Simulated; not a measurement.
Te$_{2}$Pt in space group P-3m1 (No. 164; Te on 2d, Pt on 1a) is relaxed with r²SCAN in a plane-wave PAW code. What lattice parameters of the conventional cell result?

a = 4.048 Å, c = 5.496 Å.

Give the free coordinates with the occupied sites.

In one choice of origin and axes:

| atom | site | symmetry | x | y | z |
|---|---|---|---|---|---|
| Te | 2d | 3m. | 0.3333 | 0.6667 | 0.2484 |
| Pt | 1a | -3m. | 0.0000 | 0.0000 | 0.0000 |

Is it a metal or does it have a gap at this level?

No gap at this level.

Measured, for comparison: a (Å) 4.026 [temperature not stated; as given in arXiv:2312.15371] against 4.048; c (Å) 5.221 [temperature not stated; as given in arXiv:2312.15371] against 5.496. The calculation is for a static lattice.

The cell was relaxed with r²SCAN under the symmetry of its start. No spin polarisation was allowed. A crystal of weakly bound layers computed without a dispersion correction: the cell and the soft elastic constants depend strongly on that. Scalar-relativistic: spin–orbit coupling is off unless named, which matters more the heavier the elements.

Potentials: the later of the program's two PAW sets.
